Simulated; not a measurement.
# AlHO (singlet): B2PLYP, RKS PBE0, RPA-PBE over a scan of the distance Al1–O2, 6-31G

Aim: run AlHO (singlet) with these functionals over a scan of the distance Al1–O2, and hold them against the top wave-function level at the same points.

Program: an electronic-structure code, Gaussian basis. Level of theory: 6-31G, all electrons in the functionals, frozen cores in the correlation of double hybrids and RPA. These are calculated values, not measurements.

Plan: B2PLYP, RKS PBE0, RPA-PBE, at 1.352 Å; 1.544 Å; 1.675 Å; 1.797 Å; 2.082 Å; 2.353 Å; 2.625 Å; 3.097 Å; 3.639 Å; 4.607 Å; 5.687 Å (not every functional at every point).

41 further runs of the same task are left out: 24 for a known fault of the program, 12 that didn't finish, 5 set aside as unsound or not needed.

## 1. The system

The geometry derives from a PBE0/def2-TZVP stationary point (not a proven minimum). One bond is set to the value named and the two fragments are kept rigid.

3 atoms, charge 0, spin multiplicity 1.

Atoms are counted from 1 here; the program's logs count them from 0.

Bond lengths: Al1–O2 1.674 Å, O2–H3 0.950 Å. Angles: Al1–O2–H3 180.0°.

No dispersion term is added.

The geometry shown and the zero of energy belong to the point 1.675 Å. The yardstick, FCI, and other wave-function levels (R restricted, U unrestricted, valence and pair active spaces) come from earlier runs.

## 2. B2PLYP, 1.352 Å

Contents of in.yaml:

```yaml
crystal:
  periodic: [false, false, false]
  atoms:
    - {symbol: Al, position_ang: [0.000000, 0.000000, 1.218012]}
    - {symbol: O, position_ang: [0.000000, 0.000000, -0.133988]}
    - {symbol: H, position_ang: [0.000000, 0.000000, -1.084024]}
basis:
  gaussian: {orbitals: 6-31G}
hamiltonian: {xc: {name: B2PLYP}}
correlation: {electrons: outside_noble_gas}
```

Run with:

```
$ dft run in.yaml --threads 1 --pin off --events-out ev --progress --plain --max-ram 2393MiB
```

The program printed:

```text
Functional definition: B2PLYP
  name "B2PLYP"
  cite "Grimme, J. Chem. Phys. 124, 034108 (2006) doi:10.1063/1.2148954"
  cite "Becke, Phys. Rev. A 38, 3098 (1988) doi:10.1103/PhysRevA.38.3098"
  cite "Lee, Yang & Parr, Phys. Rev. B 37, 785 (1988) doi:10.1103/PhysRevB.37.785"
  parameter a = 0.53
  parameter c = 0.27
  exchange = (1 - a)*b88_x + a*exact_x
  correlation = (1 - c)*lyp_c + c*(mp2_os + mp2_ss)
250 factors; integrals over basis functions are off by at most 2.8e-4 eV
mean field evaluation 1: about -8644.9710 eV, gradient 5.1e1 eV
mean field evaluation 2: about -8644.9780 eV, gradient 5.1e1 eV
mean field evaluation 4: about -8649.5661 eV, gradient 2.2e0 eV
mean field evaluation 8: about -8649.5773 eV, gradient 4.1e-2 eV
mean field evaluation 16: about -8649.5773 eV, gradient 3.7e-6 eV
mean field -8649.57726794 eV, -317.8661017027 hartree, gradient 3.7e-6 eV, S^2 0.000000; 0 other end points of the search recorded, 0 dependent functions left out
6 core orbitals not correlated: weight in the atoms' cores, before any rotation towards them, 0.999 or more for the frozen orbitals, at most 0.001 for the correlated occupied ones
reference -8649.57737169 eV, -317.8661055157 hartree; 5, 5 occupied and 13, 13 virtual orbitals, 250 factors
second order -5.00507350 eV of doubles, -0.00000000 eV of singles
Total energy: -8650.92874154 eV, -317.9157674414 hartree
```

Run time: 0.57 s. Hardware: 1 thread of Arm Neoverse V1, shared host.

## 3. B2PLYP, 1.544 Å

Contents of in.yaml:

```yaml
crystal:
  periodic: [false, false, false]
  atoms:
    - {symbol: Al, position_ang: [0.000000, 0.000000, 1.346012]}
    - {symbol: O, position_ang: [0.000000, 0.000000, -0.197988]}
    - {symbol: H, position_ang: [0.000000, 0.000000, -1.148024]}
basis:
  gaussian: {orbitals: 6-31G}
hamiltonian: {xc: {name: B2PLYP}}
correlation: {electrons: outside_noble_gas}
```

The command is unchanged.

The program printed, shortened:

```text
Functional definition: B2PLYP
  name "B2PLYP"
  cite "Grimme, J. Chem. Phys. 124, 034108 (2006) doi:10.1063/1.2148954"
  cite "Becke, Phys. Rev. A 38, 3098 (1988) doi:10.1103/PhysRevA.38.3098"
  cite "Lee, Yang & Parr, Phys. Rev. B 37, 785 (1988) doi:10.1103/PhysRevB.37.785"
[...]
248 factors; integrals over basis functions are off by at most 2.9e-4 eV
[...]
mean field -8652.37516969 eV, -317.9689226955 hartree, gradient 5.5e-6 eV, S^2 0.000000; 0 other end points of the search recorded, 0 dependent functions left out
6 core orbitals not correlated: weight in the atoms' cores, before any rotation towards them, 1.000 or more for the frozen orbitals, at most 0.000 for the correlated occupied ones
reference -8652.37527515 eV, -317.9689265711 hartree; 5, 5 occupied and 13, 13 virtual orbitals, 248 factors
second order -5.21027497 eV of doubles, -0.00000000 eV of singles
Total energy: -8653.78204939 eV, -318.0206245710 hartree
```

It took 0.54 s on 1 thread of Arm Neoverse V1, shared host.

## 4. B2PLYP, 1.675 Å

Contents of in.yaml:

```yaml
crystal:
  periodic: [false, false, false]
  atoms:
    - {symbol: Al, position_ang: [0.000000, 0.000000, 1.432992]}
    - {symbol: O, position_ang: [0.000000, 0.000000, -0.241478]}
    - {symbol: H, position_ang: [0.000000, 0.000000, -1.191514]}
basis:
  gaussian: {orbitals: 6-31G}
hamiltonian: {xc: {name: B2PLYP}}
correlation: {electrons: outside_noble_gas}
```

Same command.

The program printed, shortened:

```text
Functional definition: B2PLYP
  name "B2PLYP"
  cite "Grimme, J. Chem. Phys. 124, 034108 (2006) doi:10.1063/1.2148954"
  cite "Becke, Phys. Rev. A 38, 3098 (1988) doi:10.1103/PhysRevA.38.3098"
  cite "Lee, Yang & Parr, Phys. Rev. B 37, 785 (1988) doi:10.1103/PhysRevB.37.785"
[...]
246 factors; integrals over basis functions are off by at most 3.0e-4 eV
[...]
mean field -8652.80829892 eV, -317.9848399012 hartree, gradient 7.0e-6 eV, S^2 0.000000; 0 other end points of the search recorded, 0 dependent functions left out
6 core orbitals not correlated: weight in the atoms' cores, before any rotation towards them, 1.000 or more for the frozen orbitals, at most 0.000 for the correlated occupied ones
reference -8652.80840451 eV, -317.9848437815 hartree; 5, 5 occupied and 13, 13 virtual orbitals, 246 factors
second order -5.35299937 eV of doubles, -0.00000000 eV of singles
Total energy: -8654.25371434 eV, -318.0379579381 hartree
```

It took 0.54 s on 1 thread of Arm Neoverse V1, shared host.

## 5. B2PLYP, 1.797 Å

Contents of in.yaml:

```yaml
crystal:
  periodic: [false, false, false]
  atoms:
    - {symbol: Al, position_ang: [0.000000, 0.000000, 1.514679]}
    - {symbol: O, position_ang: [0.000000, 0.000000, -0.282321]}
    - {symbol: H, position_ang: [0.000000, 0.000000, -1.232357]}
basis:
  gaussian: {orbitals: 6-31G}
hamiltonian: {xc: {name: B2PLYP}}
correlation: {electrons: outside_noble_gas}
```

Launched as before.

The program printed, shortened:

```text
Functional definition: B2PLYP
  name "B2PLYP"
  cite "Grimme, J. Chem. Phys. 124, 034108 (2006) doi:10.1063/1.2148954"
  cite "Becke, Phys. Rev. A 38, 3098 (1988) doi:10.1103/PhysRevA.38.3098"
  cite "Lee, Yang & Parr, Phys. Rev. B 37, 785 (1988) doi:10.1103/PhysRevB.37.785"
[...]
245 factors; integrals over basis functions are off by at most 3.0e-4 eV
[...]
mean field -8652.70594004 eV, -317.9810782817 hartree, gradient 9.5e-6 eV, S^2 0.000000; 0 other end points of the search recorded, 0 dependent functions left out
6 core orbitals not correlated: weight in the atoms' cores, before any rotation towards them, 1.000 or more for the frozen orbitals, at most 0.000 for the correlated occupied ones
reference -8652.70604679 eV, -317.9810822046 hartree; 5, 5 occupied and 13, 13 virtual orbitals, 245 factors
second order -5.48506845 eV of doubles, -0.00000000 eV of singles
Total energy: -8654.18701527 eV, -318.0355067924 hartree
```

Run time: 0.54 s. Hardware: 1 thread of Arm Neoverse V1, shared host.

From 1.675 Å: +0.067 eV.

## 6. B2PLYP, 2.082 Å

Contents of in.yaml:

```yaml
crystal:
  periodic: [false, false, false]
  atoms:
    - {symbol: Al, position_ang: [0.000000, 0.000000, -1.704679]}
    - {symbol: O, position_ang: [0.000000, 0.000000, 0.377321]}
    - {symbol: H, position_ang: [0.000000, 0.000000, 1.327357]}
basis:
  gaussian: {orbitals: 6-31G}
hamiltonian: {xc: {name: B2PLYP}}
correlation: {electrons: outside_noble_gas}
```

Same command.

The program printed, shortened:

```text
Functional definition: B2PLYP
  name "B2PLYP"
  cite "Grimme, J. Chem. Phys. 124, 034108 (2006) doi:10.1063/1.2148954"
  cite "Becke, Phys. Rev. A 38, 3098 (1988) doi:10.1103/PhysRevA.38.3098"
  cite "Lee, Yang & Parr, Phys. Rev. B 37, 785 (1988) doi:10.1103/PhysRevB.37.785"
[...]
245 factors; integrals over basis functions are off by at most 3.5e-4 eV
[...]
mean field -8651.69901097 eV, -317.9440743209 hartree, gradient 7.9e-7 eV, S^2 0.000000; 0 other end points of the search recorded, 0 dependent functions left out
6 core orbitals not correlated: weight in the atoms' cores, before any rotation towards them, 1.000 or more for the frozen orbitals, at most 0.000 for the correlated occupied ones
reference -8651.69912444 eV, -317.9440784907 hartree; 5, 5 occupied and 13, 13 virtual orbitals, 245 factors
second order -5.77659751 eV of doubles, -0.00000000 eV of singles
Total energy: -8653.25880576 eV, -318.0013957223 hartree
```

It took 0.57 s on 1 thread of Arm Neoverse V1, shared host.

From 1.675 Å: +0.995 eV.

## 7. B2PLYP, 2.353 Å

Contents of in.yaml:

```yaml
crystal:
  periodic: [false, false, false]
  atoms:
    - {symbol: Al, position_ang: [0.000000, 0.000000, 1.885345]}
    - {symbol: O, position_ang: [0.000000, 0.000000, -0.467655]}
    - {symbol: H, position_ang: [0.000000, 0.000000, -1.417691]}
basis:
  gaussian: {orbitals: 6-31G}
hamiltonian: {xc: {name: B2PLYP}}
correlation: {electrons: outside_noble_gas}
```

The command is unchanged.

The program printed, shortened:

```text
Functional definition: B2PLYP
  name "B2PLYP"
  cite "Grimme, J. Chem. Phys. 124, 034108 (2006) doi:10.1063/1.2148954"
  cite "Becke, Phys. Rev. A 38, 3098 (1988) doi:10.1103/PhysRevA.38.3098"
  cite "Lee, Yang & Parr, Phys. Rev. B 37, 785 (1988) doi:10.1103/PhysRevB.37.785"
[...]
245 factors; integrals over basis functions are off by at most 3.9e-4 eV
[...]
mean field -8650.53535179 eV, -317.9013106349 hartree, gradient 6.3e-7 eV, S^2 0.000000; 0 other end points of the search recorded, 0 dependent functions left out
6 core orbitals not correlated: weight in the atoms' cores, before any rotation towards them, 1.000 or more for the frozen orbitals, at most 0.000 for the correlated occupied ones
reference -8650.53547020 eV, -317.9013149863 hartree; 5, 5 occupied and 13, 13 virtual orbitals, 245 factors
second order -6.03654318 eV of doubles, -0.00000000 eV of singles
Total energy: -8652.16533686 eV, -317.9612114813 hartree
```

Run time: 0.69 s. Hardware: 1 thread of Arm Neoverse V1, shared host.

From 1.675 Å: +2.088 eV.

## 8. B2PLYP, 2.625 Å

Contents of in.yaml:

```yaml
crystal:
  periodic: [false, false, false]
  atoms:
    - {symbol: Al, position_ang: [0.000000, 0.000000, 2.066679]}
    - {symbol: O, position_ang: [0.000000, 0.000000, -0.558321]}
    - {symbol: H, position_ang: [0.000000, 0.000000, -1.508357]}
basis:
  gaussian: {orbitals: 6-31G}
hamiltonian: {xc: {name: B2PLYP}}
correlation: {electrons: outside_noble_gas}
```

The command is unchanged.

The program printed, shortened:

```text
Functional definition: B2PLYP
  name "B2PLYP"
  cite "Grimme, J. Chem. Phys. 124, 034108 (2006) doi:10.1063/1.2148954"
  cite "Becke, Phys. Rev. A 38, 3098 (1988) doi:10.1103/PhysRevA.38.3098"
  cite "Lee, Yang & Parr, Phys. Rev. B 37, 785 (1988) doi:10.1103/PhysRevB.37.785"
[...]
245 factors; integrals over basis functions are off by at most 4.0e-4 eV
[...]
mean field -8649.48941338 eV, -317.8628731074 hartree, gradient 2.1e-6 eV, S^2 0.000000; 0 other end points of the search recorded, 0 dependent functions left out
6 core orbitals not correlated: weight in the atoms' cores, before any rotation towards them, 1.000 or more for the frozen orbitals, at most 0.000 for the correlated occupied ones
reference -8649.48953267 eV, -317.8628774909 hartree; 5, 5 occupied and 13, 13 virtual orbitals, 245 factors
second order -6.30791688 eV of doubles, -0.00000000 eV of singles
Total energy: -8651.19267022 eV, -317.9254666417 hartree
```

It took 0.63 s on 1 thread of Arm Neoverse V1, shared host.

From 1.675 Å: +3.061 eV.

## 9. B2PLYP, 3.097 Å

Contents of in.yaml:

```yaml
crystal:
  periodic: [false, false, false]
  atoms:
    - {symbol: Al, position_ang: [0.000000, 0.000000, 2.381345]}
    - {symbol: O, position_ang: [0.000000, 0.000000, -0.715655]}
    - {symbol: H, position_ang: [0.000000, 0.000000, -1.665691]}
basis:
  gaussian: {orbitals: 6-31G}
magnetization: {spin_polarized: true, initial_magnetization: 0}
hamiltonian: {xc: {name: B2PLYP}}
correlation: {electrons: outside_noble_gas}
```

Same command.

The program printed, shortened:

```text
Functional definition: B2PLYP
  name "B2PLYP"
  cite "Grimme, J. Chem. Phys. 124, 034108 (2006) doi:10.1063/1.2148954"
  cite "Becke, Phys. Rev. A 38, 3098 (1988) doi:10.1103/PhysRevA.38.3098"
  cite "Lee, Yang & Parr, Phys. Rev. B 37, 785 (1988) doi:10.1103/PhysRevB.37.785"
[...]
245 factors; integrals over basis functions are off by at most 4.1e-4 eV
[...]
mean field -8648.44193630 eV, -317.8243790347 hartree, gradient 2.7e-6 eV, S^2 0.729763; 9 other end points of the search recorded, 0 dependent functions left out
6 core orbitals not correlated: weight in the atoms' cores, before any rotation towards them, 1.000 or more for the frozen orbitals, at most 0.000 for the correlated occupied ones
reference -8648.44205805 eV, -317.8243835088 hartree; 5, 5 occupied and 13, 13 virtual orbitals, 245 factors
second order -4.61495881 eV of doubles, -0.00000000 eV of singles
Total energy: -8649.68809693 eV, -317.8701745930 hartree
```

Wall time 2.9 s (1 thread of Arm Neoverse V1, shared host).

From the report: ⟨S²⟩ of the determinant 0.730 (pure singlet: 0.00). The determinant is far from a pure spin state, so its energy mixes those of several spin states (harmless only where they are near-degenerate, as at dissociation).

From 1.675 Å: +4.566 eV.

## 10. B2PLYP, 3.639 Å

Contents of in.yaml:

```yaml
crystal:
  periodic: [false, false, false]
  atoms:
    - {symbol: Al, position_ang: [0.000000, 0.000000, 2.742679]}
    - {symbol: O, position_ang: [0.000000, 0.000000, -0.896321]}
    - {symbol: H, position_ang: [0.000000, 0.000000, -1.846357]}
basis:
  gaussian: {orbitals: 6-31G}
magnetization: {spin_polarized: true, initial_magnetization: 0}
hamiltonian: {xc: {name: B2PLYP}}
correlation: {electrons: outside_noble_gas}
```

The command is unchanged.

The program printed, shortened:

```text
Functional definition: B2PLYP
  name "B2PLYP"
  cite "Grimme, J. Chem. Phys. 124, 034108 (2006) doi:10.1063/1.2148954"
  cite "Becke, Phys. Rev. A 38, 3098 (1988) doi:10.1103/PhysRevA.38.3098"
  cite "Lee, Yang & Parr, Phys. Rev. B 37, 785 (1988) doi:10.1103/PhysRevB.37.785"
[...]
245 factors; integrals over basis functions are off by at most 4.2e-4 eV
[...]
mean field -8648.18413453 eV, -317.8149049942 hartree, gradient 1.8e-6 eV, S^2 0.952360; 8 other end points of the search recorded, 0 dependent functions left out
6 core orbitals not correlated: weight in the atoms' cores, before any rotation towards them, 1.000 or more for the frozen orbitals, at most 0.000 for the correlated occupied ones
reference -8648.18425636 eV, -317.8149094713 hartree; 5, 5 occupied and 13, 13 virtual orbitals, 245 factors
second order -3.73011781 eV of doubles, -0.00000000 eV of singles
Total energy: -8649.19138817 eV, -317.8519208826 hartree
```

Run time: 3 s. Hardware: 1 thread of Arm Neoverse V1, shared host.

From the report: ⟨S²⟩ of the determinant 0.952 (pure singlet: 0.00). The determinant is far from a pure spin state, so its energy mixes those of several spin states (harmless only where they are near-degenerate, as at dissociation).

From 1.675 Å: +5.062 eV.

## 11. B2PLYP, 4.607 Å

Contents of in.yaml:

```yaml
crystal:
  periodic: [false, false, false]
  atoms:
    - {symbol: Al, position_ang: [0.000000, 0.000000, 3.388012]}
    - {symbol: O, position_ang: [0.000000, 0.000000, -1.218988]}
    - {symbol: H, position_ang: [0.000000, 0.000000, -2.169024]}
basis:
  gaussian: {orbitals: 6-31G}
magnetization: {spin_polarized: true, initial_magnetization: 0}
hamiltonian: {xc: {name: B2PLYP}}
correlation: {electrons: outside_noble_gas}
```

Launched as before.

The program printed, shortened:

```text
Functional definition: B2PLYP
  name "B2PLYP"
  cite "Grimme, J. Chem. Phys. 124, 034108 (2006) doi:10.1063/1.2148954"
  cite "Becke, Phys. Rev. A 38, 3098 (1988) doi:10.1103/PhysRevA.38.3098"
  cite "Lee, Yang & Parr, Phys. Rev. B 37, 785 (1988) doi:10.1103/PhysRevB.37.785"
[...]
245 factors; integrals over basis functions are off by at most 4.3e-4 eV
[...]
mean field -8648.08880303 eV, -317.8114016261 hartree, gradient 1.9e-9 eV, S^2 1.000300; 7 other end points of the search recorded, 0 dependent functions left out
6 core orbitals not correlated: weight in the atoms' cores, before any rotation towards them, 1.000 or more for the frozen orbitals, at most 0.000 for the correlated occupied ones
reference -8648.08893069 eV, -317.8114063175 hartree; 5, 5 occupied and 13, 13 virtual orbitals, 245 factors
second order -3.50980342 eV of doubles, -0.00000000 eV of singles
Total energy: -8649.03657761 eV, -317.8462316996 hartree
```

Run time: 5.5 s. Hardware: 1 thread of Arm Neoverse V1, shared host.

From the report: ⟨S²⟩ of the determinant 1.000 (pure singlet: 0.00). The determinant is far from a pure spin state, so its energy mixes those of several spin states (harmless only where they are near-degenerate, as at dissociation).

From 1.675 Å: +5.217 eV.

## 12. B2PLYP, 5.687 Å

Contents of in.yaml:

```yaml
crystal:
  periodic: [false, false, false]
  atoms:
    - {symbol: Al, position_ang: [0.000000, 0.000000, 4.108012]}
    - {symbol: O, position_ang: [0.000000, 0.000000, -1.578988]}
    - {symbol: H, position_ang: [0.000000, 0.000000, -2.529024]}
basis:
  gaussian: {orbitals: 6-31G}
magnetization: {spin_polarized: true, initial_magnetization: 0}
hamiltonian: {xc: {name: B2PLYP}}
correlation: {electrons: outside_noble_gas}
```

Same command.

The program printed, shortened:

```text
Functional definition: B2PLYP
  name "B2PLYP"
  cite "Grimme, J. Chem. Phys. 124, 034108 (2006) doi:10.1063/1.2148954"
  cite "Becke, Phys. Rev. A 38, 3098 (1988) doi:10.1103/PhysRevA.38.3098"
  cite "Lee, Yang & Parr, Phys. Rev. B 37, 785 (1988) doi:10.1103/PhysRevB.37.785"
[...]
245 factors; integrals over basis functions are off by at most 4.3e-4 eV
[...]
mean field -8648.06364827 eV, -317.8104772060 hartree, gradient 1.3e-8 eV, S^2 1.001754; 6 other end points of the search recorded, 0 dependent functions left out
6 core orbitals not correlated: weight in the atoms' cores, before any rotation towards them, 1.000 or more for the frozen orbitals, at most 0.000 for the correlated occupied ones
reference -8648.06378150 eV, -317.8104821019 hartree; 5, 5 occupied and 13, 13 virtual orbitals, 245 factors
second order -3.49831072 eV of doubles, -0.00000000 eV of singles
Total energy: -8649.00832539 eV, -317.8451934498 hartree
```

Run time: 4.8 s. Hardware: 1 thread of Arm Neoverse V1, shared host.

From the report: ⟨S²⟩ of the determinant 1.002 (pure singlet: 0.00). The determinant is far from a pure spin state, so its energy mixes those of several spin states (harmless only where they are near-degenerate, as at dissociation).

From 1.675 Å: +5.245 eV.

## 13. RKS PBE0, 3.097 Å

Contents of in.yaml:

```yaml
crystal:
  periodic: [false, false, false]
  atoms:
    - {symbol: Al, position_ang: [0.000000, 0.000000, 2.381345]}
    - {symbol: O, position_ang: [0.000000, 0.000000, -0.715655]}
    - {symbol: H, position_ang: [0.000000, 0.000000, -1.665691]}
basis:
  gaussian: {orbitals: 6-31G}
hamiltonian: {xc: {name: PBE0}}
```

The command is unchanged.

The program printed:

```text
Functional definition: PBE0
  name "PBE0"
  cite "Adamo & Barone, J. Chem. Phys. 110, 6158 (1999) doi:10.1063/1.478522"
  cite "Perdew, Burke & Ernzerhof, Phys. Rev. Lett. 77, 3865 (1996) doi:10.1103/PhysRevLett.77.3865"
  parent pbe
  parameter a = 0.25
  parameter kappa = 0.804
  parameter beta = 0.06672455060314922
  exchange = (1 - a)*pbe_x(kappa = kappa, mu = beta*pi^2/3) + a*exact_x
  correlation = pbe_c(beta = beta)
245 factors; integrals over basis functions are off by at most 4.1e-4 eV
mean field evaluation 1: about -8641.7410 eV, gradient 6.2e1 eV
mean field evaluation 2: about -8397.4908 eV, gradient 1.5e2 eV
mean field evaluation 4: about -8563.6194 eV, gradient 1.4e2 eV
mean field evaluation 8: about -8645.3950 eV, gradient 3.8e1 eV
mean field evaluation 16: about -8650.0359 eV, gradient 6.0e-6 eV
mean field -8650.03591957 eV, -317.8829568391 hartree, gradient 6.0e-6 eV, S^2 0.000000; 1 other end points of the search recorded, 0 dependent functions left out
reference -8650.03594062 eV, -317.8829576127 hartree; 11, 11 occupied and 13, 13 virtual orbitals, 245 factors
Total energy: -8650.03594062 eV, -317.8829576127 hartree
```

Run time: 0.51 s. Hardware: 1 thread of Arm Neoverse V1, shared host.

## 14. RKS PBE0, 3.639 Å

Contents of in.yaml:

```yaml
crystal:
  periodic: [false, false, false]
  atoms:
    - {symbol: Al, position_ang: [0.000000, 0.000000, 2.742679]}
    - {symbol: O, position_ang: [0.000000, 0.000000, -0.896321]}
    - {symbol: H, position_ang: [0.000000, 0.000000, -1.846357]}
basis:
  gaussian: {orbitals: 6-31G}
hamiltonian: {xc: {name: PBE0}}
```

Same command.

The program printed, shortened:

```text
Functional definition: PBE0
  name "PBE0"
  cite "Adamo & Barone, J. Chem. Phys. 110, 6158 (1999) doi:10.1063/1.478522"
  cite "Perdew, Burke & Ernzerhof, Phys. Rev. Lett. 77, 3865 (1996) doi:10.1103/PhysRevLett.77.3865"
  parent pbe
[...]
245 factors; integrals over basis functions are off by at most 4.2e-4 eV
[...]
mean field -8649.12602687 eV, -317.8495188992 hartree, gradient 4.5e-6 eV, S^2 0.000000; 2 other end points of the search recorded, 0 dependent functions left out
reference -8649.12604958 eV, -317.8495197337 hartree; 11, 11 occupied and 13, 13 virtual orbitals, 245 factors
Total energy: -8649.12604958 eV, -317.8495197337 hartree
```

Run time: 0.81 s. Hardware: 1 thread of Arm Neoverse V1, shared host.

[end of part 1 of 2]
